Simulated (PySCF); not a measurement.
**Computed and published core binding energies of `Cl/C=C\Cl`**

The experiment to reproduce (core binding energies): C 1s of C2/C3 292.27 eV [1]. Sources and the comparison follow the method.

C2H2Cl2.
Atom-mapped SMILES: `[Cl:1]/[CH:2]=[CH:3]\[Cl:4]`

Computed, not measured: PySCF, delta-SCF UKS SCAN, pcX-3 on the ionised atom, pcseg-2 elsewhere, spin-free X2C. Binding energies are ΔSCF values: E(core-ionised, relaxed orbitals) − E(ground state) at a fixed geometry, referred to the vacuum level.

| atom | environment | level | this calculation (eV) | reference (eV) | difference (eV) | source |
| --- | --- | --- | --- | --- | --- | --- |
| C2/C3 | vinylic C–Cl carbon | C 1s | 292.16 | 292.27 | -0.11 | [1] |

[1] measured, gas; Wang, Chong, Molecules 2025, 30, 2887 (The role of exchange energy in modeling core-electron binding energies of strongly polar bonds) Note: vertical.

How well does this level of theory reproduce the measurements here?

The one measured value differs by -0.11 eV, too little evidence for a typical error. The calculation is vertical and has no vibrational structure, and measured positions depend on the energy calibration.

What does the calculation give for the levels without a reference value here?

Cl1/Cl4 Cl 1s 2829.32 eV; Cl1/Cl4 Cl 2p3/2 206.62 eV.

The first atom of each set that the bonding makes equivalent was ionised and stands for the set. The 2p values aren't plain energy differences: one relaxed spin-free 2p hole is combined with a matrix within the shell (ground-state 2p orbital-energy differences and spin–orbit coupling). 2p3/2, the mean of its two sublevels, lies a third of the splitting below the shell's mean and 2p1/2 two thirds above it; the statistical areas are 2:1. 2p1/2 minus 2p3/2 (ligand field included): Cl 1.66 eV. Isolated species at its PBE0-D3(BJ)/def2-TZVP geometry, gas phase.

Time and hardware: the PySCF run behind this (6 atoms in its input) needed 21 s (wall time) on one thread of Arm Neoverse V1, with a peak memory of 0.74 GiB. The host was shared with other jobs.
